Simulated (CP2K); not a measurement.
**SF4 (sulfur tetrafluoride): B3LYP/6-31G(d) (spherical functions)**

Aim: the vertical ionisation energy of SF4 (sulfur tetrafluoride) at B3LYP/6-31G* (spherical functions), from 2 runs. 

The results are computed with CP2K 2026.2.

**What was measured.**

NIST CCCBDB quotes, for the gas: dipole moment 0.63 D.

The results are compared with them further down.

## Step 1: The system as given

SF4: 5 atoms, total charge 0, spin state singlet. SMILES: `FS(F)(F)F`. Geometry: relaxed at PBE0-D4/def2-TZVP.

Bond lengths: F1–S2 1.553 Å, S2–F3 1.649 Å, S2–F4 1.649 Å, S2–F5 1.553 Å. Angles: F1–S2–F3 87.6°, F1–S2–F4 87.6°, F1–S2–F5 101.3°, F3–S2–F4 172.5°, F3–S2–F5 87.6°, F4–S2–F5 87.6°.

## Step 2: A single-point energy at B3LYP/6-31G(d) (spherical functions)

qs.inp reads:

```
&FORCE_EVAL
  METHOD Quickstep
  &DFT
    BASIS_SET_FILE_NAME ./6_31gs.basis
    POTENTIAL_FILE_NAME POTENTIAL
    &QS
      METHOD GAPW
      EPS_DEFAULT 1.0E-10
    &END
    # plane-wave cutoff in Ry
    &MGRID
      CUTOFF 280
      REL_CUTOFF 50
      NGRIDS 4
    &END
    # isolated system
    &POISSON
      PERIODIC NONE
      POISSON_SOLVER MULTIPOLE
    &END
    &SCF
      SCF_GUESS ATOMIC
      EPS_SCF 1.0E-07
      MAX_SCF 100
      ADDED_MOS 10
      &DIAGONALIZATION
        ALGORITHM STANDARD
      &END
      &MIXING
        METHOD DIRECT_P_MIXING
        ALPHA 0.4
      &END
    &END
    &XC
      &XC_FUNCTIONAL
        &HYB_GGA_XC_B3LYP
        &END
      &END
      &HF
        FRACTION 0.2
        &SCREENING
          EPS_SCHWARZ 1.0E-10
        &END
        &MEMORY
          MAX_MEMORY 1050
        &END
      &END
    &END
    # extra output
    &PRINT
      &MOMENTS
        PERIODIC F
        REFERENCE COM
        MAX_MOMENT 1
      &END
      &MO ON
        ENERGIES T
        OCCUPATION_NUMBERS T
        NDIGITS 6
        &EACH
          QS_SCF 0
        &END
        ADD_LAST NUMERIC
      &END
      &LOWDIN ON
      &END
      &HIRSHFELD OFF
      &END
      &MO_MOLDEN ON
        NDIGITS 8
      &END
    &END
  &END
  # atoms, cell and kinds
  &SUBSYS
    &CELL
      ABC 10 8.6 9
      PERIODIC NONE
    &END
    &COORD
      SCALED T
      F    0.43905000   0.43496512   0.61283333
      S    0.50157000   0.41991860   0.45552222
      F    0.64884000   0.40775581   0.53712222
      F    0.35116000   0.45248837   0.38716667
      F    0.53523000   0.59224419   0.41995556
    &END
    &KIND F
      BASIS_SET 6-31Gs
      POTENTIAL ALL
      LEBEDEV_GRID 194
      RADIAL_GRID 100
    &END
    &KIND S
      BASIS_SET 6-31Gs
      POTENTIAL ALL
      LEBEDEV_GRID 194
      RADIAL_GRID 100
    &END
  &END
&END

&GLOBAL
  PROJECT qs
  RUN_TYPE ENERGY
  PRINT_LEVEL MEDIUM
&END
```

The run is started by

```bash
$ OMP_NUM_THREADS=1 cp2k.psmp qs.inp > qs.out
```

The log of the run:

```text
CP2K| version string:                                       CP2K version 2026.2
[...]
 GLOBAL| Method name                                                        CP2K
[...]
 GLOBAL| Run type                                                         ENERGY
[...]
 DFT| Spin restricted Kohn-Sham (RKS) calculation                            RKS
 DFT| Multiplicity                                                             1
[...]
 DFT| Charge                                                                   0
[...]
 FUNCTIONAL| HYB_GGA_XC_B3LYP:
[...]
 QS| Method:                                                                GAPW
[...]
 QS| Density cutoff [a.u.]:                                                140.0
[...]
 QS| Relative density cutoff [a.u.]:                                        25.0
[...]
                             - Atoms:                                          5
[...]
                             - Spherical basis functions:                     74
[...]
 Number of electrons:                                                         52
[...]
     1 P_Mix/Diag. 0.40E+00    2.6     0.44648238      -798.2409755638 -7.98E+02
[...]
    14 DIIS/Diag.  0.17E-06    0.9     0.00000009      -797.4514582847 -2.27E-13
  *** SCF run converged in    14 steps ***
[...]
  Overlap energy of the core charge distribution:               0.00000006004238
  Self energy of the core charge distribution:               -590.19705086803276
  Core Hamiltonian energy:                                   -246.43712194555445
  Hartree energy:                                              74.38913952244700
  Exchange-correlation energy:                                -13.91136471040228
  Hartree-Fock Exchange energy:                               -13.06765626904090
[...]
                     Mulliken Population Analysis
 #  Atom  Element  Kind  Atomic population                           Net charge
       1     F        1          9.288129                             -0.288129
       2     S        2         14.625534                              1.374466
       3     F        1          9.399152                             -0.399152
       4     F        1          9.399176                             -0.399176
       5     F        1          9.288010                             -0.288010
 # Total charge                             52.000000                 -0.000000
[...]
  Dipole moment [Debye]
    X=  0.9571430E-01 Y= -0.5213411E+00 Z= -0.3591882E+00  Total=      0.6402921
 ENERGY| Total FORCE_EVAL ( QS ) energy [hartree]           -797.451458284692876
[...]
```

It took 15 s on 1 thread of Arm Neoverse V2, shared host; peak memory 0.51 GiB.

## Step 3: The doublet cation at the same level

molecule.inp reads:

```
&GLOBAL
 PROJECT_NAME molecule
 RUN_TYPE ENERGY
 PRINT_LEVEL MEDIUM
&END GLOBAL

&FORCE_EVAL
 METHOD QS
 &DFT
  BASIS_SET_FILE_NAME ./6_31gs.basis
  POTENTIAL_FILE_NAME POTENTIAL
  CHARGE 1
  MULTIPLICITY 2
  UKS T
  &QS
   METHOD GAPW
   EPS_DEFAULT 1.0E-10
  &END QS
  &MGRID
   CUTOFF 280
   REL_CUTOFF 50
   NGRIDS 4
  &END MGRID
  &POISSON
   PERIODIC NONE
   POISSON_SOLVER MULTIPOLE
  &END POISSON
  &SCF
   SCF_GUESS ATOMIC
   EPS_SCF 1.0E-06
   MAX_SCF 50
   &OT
    MINIMIZER DIIS
    PRECONDITIONER FULL_ALL
   &END OT
   &OUTER_SCF
    EPS_SCF 1.0E-06
    MAX_SCF 10
   &END OUTER_SCF
  &END SCF
  &XC
   &XC_FUNCTIONAL
    &HYB_GGA_XC_B3LYP
    &END HYB_GGA_XC_B3LYP
   &END XC_FUNCTIONAL
   &HF
    FRACTION 0.2
    &SCREENING
     EPS_SCHWARZ 1.0E-10
    &END SCREENING
    &MEMORY
     MAX_MEMORY 1050
    &END MEMORY
   &END HF
  &END XC
  &PRINT
   &MOMENTS
    PERIODIC F
    REFERENCE COM
    MAX_MOMENT 1
   &END MOMENTS
   &MO_CUBES
    NLUMO 1
    NHOMO -1
    WRITE_CUBE F
   &END MO_CUBES
   &LOWDIN ON
   &END LOWDIN
   &HIRSHFELD OFF
   &END HIRSHFELD
  &END PRINT
 &END DFT
 &SUBSYS
  &CELL
   ABC 10 8.6 9
   PERIODIC NONE
  &END CELL
  &COORD
   F      4.390500     3.740700     5.515500
   S      5.015700     3.611300     4.099700
   F      6.488400     3.506700     4.834100
   F      3.511600     3.891400     3.484500
   F      5.352300     5.093300     3.779600
  &END COORD
  &KIND F
   BASIS_SET 6-31Gs
   POTENTIAL ALL
   LEBEDEV_GRID 194
   RADIAL_GRID 100
  &END KIND
  &KIND S
   BASIS_SET 6-31Gs
   POTENTIAL ALL
   LEBEDEV_GRID 194
   RADIAL_GRID 100
  &END KIND
 &END SUBSYS
&END FORCE_EVAL
```

The run is started by

```bash
$ OMP_NUM_THREADS=1 cp2k.psmp molecule.inp > molecule.out
```

The log of the run:

```text
CP2K| version string:                                       CP2K version 2026.2
[...]
 GLOBAL| Method name                                                        CP2K
[...]
 GLOBAL| Run type                                                         ENERGY
[...]
 DFT| Spin unrestricted (spin-polarized) Kohn-Sham calculation               UKS
 DFT| Multiplicity                                                             2
[...]
 DFT| Charge                                                                   1
[...]
 FUNCTIONAL| HYB_GGA_XC_B3LYP:
[...]
 QS| Method:                                                                GAPW
[...]
 QS| Density cutoff [a.u.]:                                                140.0
[...]
 QS| Relative density cutoff [a.u.]:                                        25.0
[...]
                             - Atoms:                                          5
[...]
                             - Spherical basis functions:                     74
[...]
 Number of electrons:                                                         26
[...]
     1 OT DIIS     0.15E+00    3.3     0.23195453      -763.3847509367 -7.63E+02
[...]
    20 OT DIIS     0.15E+00    1.5     0.00000063      -797.0025354134 -1.87E-09
  *** SCF run converged in    20 steps ***
[...]
  Overlap energy of the core charge distribution:               0.00000006004242
  Self energy of the core charge distribution:               -590.19705086803276
  Core Hamiltonian energy:                                   -247.31507630594783
  Hartree energy:                                              75.29694153372566
  Exchange-correlation energy:                                -13.57856782658345
  Hartree-Fock Exchange energy:                               -12.96235578284345
[...]
                     Mulliken Population Analysis
 #  Atom  Element  Kind  Atomic population (alpha,beta) Net charge  Spin moment
       1     F        1         4.603191     4.575852    -0.179043     0.027339
       2     S        2         7.325270     7.004140     1.670590     0.321130
       3     F        1         4.734098     4.421957    -0.156054     0.312141
       4     F        1         4.734149     4.421905    -0.156055     0.312244
       5     F        1         4.603292     4.576146    -0.179437     0.027146
 # Total charge and spin       26.000000    25.000000     1.000000     1.000000
[...]
  Dipole moment [Debye]
    X=  0.2904293E+00 Y= -0.1610268E+01 Z= -0.1100134E+01  Total=      1.9717018
[...]
 HOMO - LUMO gap [eV] :    3.696919
 ENERGY| Total FORCE_EVAL ( QS ) energy [hartree]           -797.002535413390547
[...]
```

Run time: 1.9 min. Hardware: 1 thread of Arm Neoverse V2, shared host; peak memory 0.62 GiB.

## Step 4: Results

At B3LYP/6-31G* (spherical functions):

```
                                          quantity          value
                         singlet SF4: total energy  -797.45146 Eh
                        singlet SF4: dipole moment         0.64 D
                          singlet SF4: HOMO energy       -9.07 eV
                          singlet SF4: LUMO energy       -1.66 eV
                        singlet SF4: HOMO–LUMO gap        7.40 eV
                      doublet cation: total energy  -797.00254 Eh
doublet cation: HOMO energy (highest over α and β)      -18.80 eV
 doublet cation: LUMO energy (lowest over α and β)      -15.34 eV
                              doublet cation: ⟨S²⟩          0.758
vertical ionisation energy (to the doublet cation)      12.216 eV
```

Removing an electron at fixed nuclei costs 12.22 eV (282 kcal/mol). −ε(HOMO) before ionisation, 9.07 eV, is 3.15 eV below this ionisation energy. At B3LYP/6-31G*: Experiment gives 0.63 D for the dipole moment (NIST CCCBDB), so the computed value is 0.01 D (1.6 %) too high.
